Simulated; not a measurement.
In DFT-LDA with PAW potentials, CuI in the zinc blende structure (F-43m) relaxes to a = 5.861 Å. Cu has 4 nearest neighbours from 2.54 Å (tetrahedral); I has 4 nearest neighbours from 2.54 Å (tetrahedral). Against the elements it lies at -0.11 eV/atom, with no fitted shifts.

It is gapped at this level: 1.23 eV (direct). The valence maximum lies at Γ and the conduction minimum at Γ. The electron mass is 0.14 mₑ (isotropic).

The bulk modulus is 56.7 GPa. The relaxed-ion elastic constants in GPa are C11 = 71.1, C12 = 49.5, C44 = 26.9. The elastic constants imply a Debye temperature near 197 K. Perturbation theory gives ε∞ = 6.82. Letting the ions move raises it to ε0 = 7.70. Born charges are Cu +0.96, I -0.96 e. The phonon dispersion is stable (no imaginary branch). Without the LO–TO term the highest mode at Γ lies at 155 cm⁻¹.

Measured, for comparison: gap (eV) 3.12 [temperature not stated; as given in arXiv:2211.14644] against 1.23 (no spin–orbit coupling); a (Å) 6.053 [temperature not stated; as given in arXiv:2305.18931] against 5.861; B₀ (GPa) 36.6 [temperature not stated; as given in Abhijith M. Gopakumar, M. K. Gupta, R. Mittal et al., Physical Chemistry Chemical Physics (2017), arXiv:1612.07068] against 56.7. The calculation is for a static lattice.

The cell was relaxed with LDA under the symmetry of its start. The run is not spin-polarised. The references are the lowest solids computed at this level, not always the standard phases. Scalar-relativistic: spin–orbit coupling is off unless named, which matters more the heavier the elements.

Potentials: the earlier of the program's two PAW sets. The files were generated under PBE; for other functionals the program regenerates the frozen cores, and for LDA and PBEsol the local potential too.
